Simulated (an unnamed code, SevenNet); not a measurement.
Cohesive energy of hcp Ru: levels of theory against measurement

Reference value: 6.8 eV/atom (measured, finite-temperature (and zero-point) corrections as in the cited sets; as tabulated in Jana et al. (2018), arXiv:1807.00350).

```tsv
level (code)	value (eV/atom)	cell (Å³/atom)	error (eV/atom)
SevenNet-0 (SevenNet)	6.64	13.95	-0.16
LDA (unnamed code)	8.78	13.09	+1.98
PBE (unnamed code)	6.76	13.77	-0.04
r²SCAN (unnamed code)	6.29	13.49	-0.51
HSE06 (unnamed code)	5.31	13.19	-1.49
```

Leaving aside SevenNet-0, whose free atom lies outside its training data: Closest of these to the reference: PBE (-0.04 eV/atom). LDA (+1.98 eV/atom) misses by most. Of these only PBE lands within 0.3 eV/atom. LDA's large miss is overbinding, as is usual for it in transition metals.

SevenNet-0: free atoms can lie outside what these potentials were trained on. HSE06: the free atom's electronic state is in doubt. Each level is taken at its own relaxed cell. Cutoffs and k meshes differ between the levels. The unnamed code's density-functional and Hartree–Fock values are scalar-relativistic unless marked +SOC, with PAW data made under PBE.

Machine-learned potentials (SevenNet-0) are trained on DFT data, which may include these solids.

Differences are worked out from the printed values.

The unnamed code is an electronic-structure program.
